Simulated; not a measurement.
# LiPH2 (triplet): one geometry, many settings at distance P1–H4 = 1.110 Å

Aim: run LiPH2 (triplet) at one geometry under a spread of methods and options, and see what each costs and gives.

The runs use an electronic-structure code, Gaussian basis; the settings change from run to run.

44 further runs of the same task are left out: 23 for a known fault of the program, 18 that didn't finish, 3 set aside as unsound or not needed.

### Step 1. The system

The geometry derives from a PBE0/def2-TZVP stationary point (not a proven minimum). One bond is set to the value named and the two fragments are kept rigid.

4 atoms, charge 0, spin multiplicity 3.

Atoms are counted from 1 here; the program's logs count them from 0.

Bond lengths: P1–H3 1.430 Å, P1–H4 1.110 Å. Angles: H3–P1–H4 93.2°.

Coordinates:

```xyz
4
charge 0, multiplicity 3
P     0.0000    0.0198    0.4911
Li    0.0000   -0.0086   -2.5753
H     0.0000    0.4968    1.8391
H     0.0000   -1.0458    0.8021
```

### Step 2. CCSD(T) on ROHF/6-31G

The input, in.yaml:

```yaml
crystal:
  periodic: [false, false, false]
  atoms:
    - {symbol: P, position_ang: [0.000000, 0.019799, 0.491149]}
    - {symbol: Li, position_ang: [0.000000, -0.008630, -2.575255]}
    - {symbol: H, position_ang: [0.000000, 0.496780, 1.839075]}
    - {symbol: H, position_ang: [0.000000, -1.045770, 0.802055]}
basis:
  gaussian: {orbitals: 6-31G}
magnetization: {spin_polarized: false, initial_magnetization: 2}
correlation: {method: ccsd_t, electrons: valence}
```

Run with:

```
> dft run in.yaml --threads 1 --pin off --events-out ev --progress --plain --max-ram 2393MiB
```

Output:

```text
Functional definition: HF
  name "HF"
  cite "Fock, Z. Phys. 61, 126 (1930) doi:10.1007/BF01340294"
  parent pbe
  exchange = exact_x
  correlation = 0
330 factors; integrals over basis functions are off by at most 2.5e-4 eV
mean field evaluation 1: about -9500.8204 eV, gradient 8.6e0 eV
mean field evaluation 2: about -9500.8719 eV, gradient 8.7e0 eV
mean field evaluation 4: about -9501.3775 eV, gradient 4.0e-1 eV
mean field evaluation 8: about -9501.3823 eV, gradient 1.2e-1 eV
mean field evaluation 16: about -9501.2805 eV, gradient 1.7e0 eV
mean field evaluation 32: about -9501.3827 eV, gradient 3.5e-6 eV
mean field evaluation 64: about -9499.3156 eV, gradient 2.7e0 eV
mean field -9501.38274299 eV, -349.1693755363 hartree, gradient 3.5e-6 eV, S^2 2.000000; 5 other end points of the search recorded, 0 dependent functions left out
mean field evaluation 96: about -9501.4281 eV, gradient 2.5e-1 eV
determinant -9501.38274299 eV, -349.1693755363 hartree, with singles and doubles -9503.10709077 eV, -349.2327441486 hartree
determinant -9499.81433820 eV, -349.1117377233 hartree, with singles and doubles -9501.54651188 eV, -349.1753939320 hartree
determinant -9499.65276499 eV, -349.1058000174 hartree, with singles and doubles -9501.39371661 eV, -349.1697788095 hartree
determinant -9498.91715937 eV, -349.0787670095 hartree, with singles and doubles -9500.71412005 eV, -349.1448040967 hartree
5 core orbitals not correlated: weight in the atoms' cores, before any rotation towards them, 1.000 or more for the frozen orbitals, at most 0.000 for the correlated occupied ones
reference -9501.38274299 eV, -349.1693755363 hartree; 6, 4 occupied and 15, 17 virtual orbitals, 330 factors
second order -1.24952730 eV of doubles, -0.02969911 eV of singles
cycle   1  -1.72436304 eV  change   -1.5e-5 eV  update   3.5e-4
cycle   2  -1.72437477 eV  change   -1.2e-5 eV  update   2.3e-4
cycle   3  -1.72437311 eV  change    1.7e-6 eV  update   1.0e-4
cycle   4  -1.72436575 eV  change    7.4e-6 eV  update   4.4e-5
cycle   5  -1.72437940 eV  change   -1.4e-5 eV  update   1.2e-5
cycle   6  -1.72438882 eV  change   -9.4e-6 eV  update   5.0e-6
perturbative correction -0.01678140 eV, -0.0006167050 hartree
Total energy: -9503.12391321 eV, -349.2333623616 hartree
```

Wall time 0.75 s (1 thread of Intel Xeon at 2.60GHz, shared host).

From the report: correlation -1.7412 eV; T1 0.013; largest double amplitude 0.05.

### Step 3. BCCD(T)/6-31G

in.yaml, as its differences from that of step 2:

```diff
@@ -10,2 +10,4 @@
 magnetization: {spin_polarized: false, initial_magnetization: 2}
-correlation: {method: ccsd_t, electrons: valence}
+hamiltonian: {xc: {name: PBE0}, pseudopotentials: {relativity: scalar}}
+correlation: {method: bccd_t, electrons: outside_noble_gas, diis_vectors: 12}
+scf: {lower_state_search: off}
```

The command is unchanged.

Output:

```text
Functional definition: PBE0
  name "PBE0"
  cite "Adamo & Barone, J. Chem. Phys. 110, 6158 (1999) doi:10.1063/1.478522"
  cite "Perdew, Burke & Ernzerhof, Phys. Rev. Lett. 77, 3865 (1996) doi:10.1103/PhysRevLett.77.3865"
  parent pbe
  parameter a = 0.25
  parameter kappa = 0.804
  parameter beta = 0.06672455060314922
  exchange = (1 - a)*pbe_x(kappa = kappa, mu = beta*pi^2/3) + a*exact_x
  correlation = pbe_c(beta = beta)
these checks for a lower state are left out or cut short: stability, starts, cluster_reference, orbital_swaps, neighbouring_geometries, increment
333 factors; integrals over basis functions are off by at most 2.5e-4 eV
mean field evaluation 1: about -9535.8787 eV, gradient 5.7e0 eV
mean field evaluation 2: about -9535.9620 eV, gradient 5.5e0 eV
mean field evaluation 4: about -9536.1626 eV, gradient 2.1e-1 eV
mean field evaluation 8: about -9536.1649 eV, gradient 4.7e-2 eV
mean field evaluation 16: about -9536.1649 eV, gradient 5.1e-5 eV
mean field -9536.16488897 eV, -350.4475958251 hartree, gradient 7.8e-6 eV, S^2 2.000000; 0 other end points of the search recorded, 0 dependent functions left out
6 core orbitals not correlated: weight in the atoms' cores, before any rotation towards them, 1.000 or more for the frozen orbitals, at most 0.000 for the correlated occupied ones
reference -9521.20787571 eV, -349.8979357260 hartree; 5, 3 occupied and 15, 17 virtual orbitals, 333 factors
second order -1.27224019 eV of doubles, -0.09465366 eV of singles
cycle   1  -1.67320800 eV  change   -3.1e-1 eV  update   4.4e-2
cycle   2  -1.79640991 eV  change   -1.2e-1 eV  update   1.8e-2
cycle   3  -1.80123220 eV  change   -4.8e-3 eV  update   6.0e-3
cycle   4  -1.80165294 eV  change   -4.2e-4 eV  update   2.2e-3
cycle   5  -1.80115944 eV  change    4.9e-4 eV  update   7.9e-4
cycle   6  -1.80110378 eV  change    5.6e-5 eV  update   3.1e-4
cycle   7  -1.80115678 eV  change   -5.3e-5 eV  update   1.4e-4
cycle   8  -1.80114929 eV  change    7.5e-6 eV  update   6.6e-5
cycle   9  -1.80114742 eV  change    1.9e-6 eV  update   2.7e-5
cycle  10  -1.80114963 eV  change   -2.2e-6 eV  update   1.0e-5
cycle  11  -1.80114810 eV  change    1.5e-6 eV  update   3.7e-6
perturbative correction -0.01737601 eV, -0.0006385567 hartree
Total energy: -9523.02639983 eV, -349.9647652546 hartree
Relativity: scalar
Checks for a lower state left out: stability, starts, cluster_reference, orbital_swaps, neighbouring_geometries, increment
```

Run time: 0.99 s. Hardware: 1 thread of Intel Xeon at 2.60GHz, shared host.

From the report: correlation -1.8185 eV; largest double amplitude 0.05.

### Step 4. CCSD(T) on ROHF/cc-pVDZ

The input, in.yaml:

```yaml
crystal:
  periodic: [false, false, false]
  atoms:
    - {symbol: P, position_ang: [0.000000, 0.019799, 0.491149]}
    - {symbol: Li, position_ang: [0.000000, -0.008630, -2.575255]}
    - {symbol: H, position_ang: [0.000000, 0.496780, 1.839075]}
    - {symbol: H, position_ang: [0.000000, -1.045770, 0.802055]}
basis:
  gaussian: {orbitals: cc-pVDZ}
magnetization: {spin_polarized: false, initial_magnetization: 2}
correlation: {method: ccsd_t, electrons: outside_noble_gas, diis_vectors: 1}
accuracy: high
```

The command is unchanged.

Output:

```text
Functional definition: HF
  name "HF"
  cite "Fock, Z. Phys. 61, 126 (1930) doi:10.1007/BF01340294"
  parent pbe
  exchange = exact_x
  correlation = 0
875 factors; integrals over basis functions are off by at most 3.8e-9 eV
mean field evaluation 1: about -9502.4807 eV, gradient 8.6e0 eV
mean field evaluation 2: about -9502.5090 eV, gradient 8.6e0 eV
mean field evaluation 4: about -9503.0439 eV, gradient 5.6e-1 eV
mean field evaluation 8: about -9503.0485 eV, gradient 1.5e-1 eV
mean field evaluation 16: about -9503.0492 eV, gradient 5.6e-7 eV
mean field evaluation 32: about -9501.1586 eV, gradient 2.7e0 eV
mean field evaluation 64: about -9501.3938 eV, gradient 7.7e-3 eV
mean field evaluation 96: about -9498.6399 eV, gradient 2.9e-1 eV
mean field evaluation 128: about -9501.5718 eV, gradient 6.7e-4 eV
mean field -9503.04922176 eV, -349.2306175014 hartree, gradient 2.8e-8 eV, S^2 2.000000; 6 other end points of the search recorded, 0 dependent functions left out
determinant -9503.04922176 eV, -349.2306175014 hartree, with singles and doubles -9506.83773644 eV, -349.3698428483 hartree
determinant -9501.57184639 eV, -349.1763249582 hartree, with singles and doubles -9505.37309836 eV, -349.3160183914 hartree
determinant -9501.39377412 eV, -349.1697809228 hartree, with singles and doubles -9505.18888138 eV, -349.3092485424 hartree
determinant -9500.73079473 eV, -349.1454168798 hartree, with singles and doubles -9504.64944628 eV, -349.2894246681 hartree
determinant -9499.94690923 eV, -349.1166096189 hartree, with singles and doubles -9503.87183990 eV, -349.2608481607 hartree
6 core orbitals not correlated: weight in the atoms' cores, before any rotation towards them, 1.000 or more for the frozen orbitals, at most 0.000 for the correlated occupied ones
reference -9503.04922176 eV, -349.2306175014 hartree; 5, 3 occupied and 31, 33 virtual orbitals, 875 factors
second order -3.03823156 eV of doubles, -0.07145367 eV of singles
cycle   1  -3.78859137 eV  change   -7.7e-5 eV  update   4.7e-4
cycle   2  -3.78859938 eV  change   -8.0e-6 eV  update   3.2e-4
cycle   3  -3.78853578 eV  change    6.4e-5 eV  update   1.5e-4
cycle   4  -3.78851914 eV  change    1.7e-5 eV  update   7.9e-5
cycle   5  -3.78853511 eV  change   -1.6e-5 eV  update   4.4e-5
cycle   6  -3.78854680 eV  change   -1.2e-5 eV  update   2.3e-5
cycle   7  -3.78855230 eV  change   -5.5e-6 eV  update   1.4e-5
cycle   8  -3.78855441 eV  change   -2.1e-6 eV  update   8.9e-6
cycle   9  -3.78855574 eV  change   -1.3e-6 eV  update   6.2e-6
cycle  10  -3.78855627 eV  change   -5.3e-7 eV  update   3.9e-6
cycle  11  -3.78855641 eV  change   -1.4e-7 eV  update   2.3e-6
cycle  12  -3.78855644 eV  change   -3.4e-8 eV  update   1.4e-6
cycle  13  -3.78855647 eV  change   -3.4e-8 eV  update   9.5e-7
cycle  14  -3.78855649 eV  change   -2.0e-8 eV  update   6.6e-7
cycle  15  -3.78855651 eV  change   -2.0e-8 eV  update   4.2e-7
cycle  16  -3.78855652 eV  change   -5.4e-9 eV  update   2.5e-7
cycle  17  -3.78855653 eV  change   -5.5e-9 eV  update   1.5e-7
cycle  18  -3.78855651 eV  change    1.1e-8 eV  update   1.1e-7
cycle  19  -3.78855653 eV  change   -1.9e-8 eV  update   7.5e-8
cycle  20  -3.78855653 eV  change   3.9e-10 eV  update   5.3e-8
cycle  21  -3.78855654 eV  change   -1.1e-8 eV  update   3.9e-8
cycle  22  -3.78855655 eV  change   -5.4e-9 eV  update   2.6e-8
cycle  23  -3.78855655 eV  change   6.0e-10 eV  update   2.1e-8
cycle  24  -3.78855655 eV  change   -5.0e-9 eV  update   1.7e-8
cycle  25  -3.78855629 eV  change    2.6e-7 eV  update   6.8e-8
cycle  26  -3.78855624 eV  change    5.0e-8 eV  update   2.2e-8
cycle  27  -3.78855623 eV  change    5.3e-9 eV  update   9.4e-9
cycle  28  -3.78855623 eV  change  -3.5e-10 eV  update   5.7e-9
cycle  29  -3.78855624 eV  change   -1.1e-9 eV  update   3.0e-9
cycle  30  -3.78855624 eV  change  -8.6e-10 eV  update   1.3e-9
cycle  31  -3.78855624 eV  change  -3.1e-10 eV  update  5.3e-10
perturbative correction -0.08077537 eV, -0.0029684400 hartree
Total energy: -9506.91855336 eV, -349.3728128151 hartree
```

Run time: 3.3 s. Hardware: 1 thread of Intel Xeon at 2.60GHz, shared host.

From the report: correlation -3.8693 eV; T1 0.020; largest double amplitude 0.04.

[end of part 1 of 2]
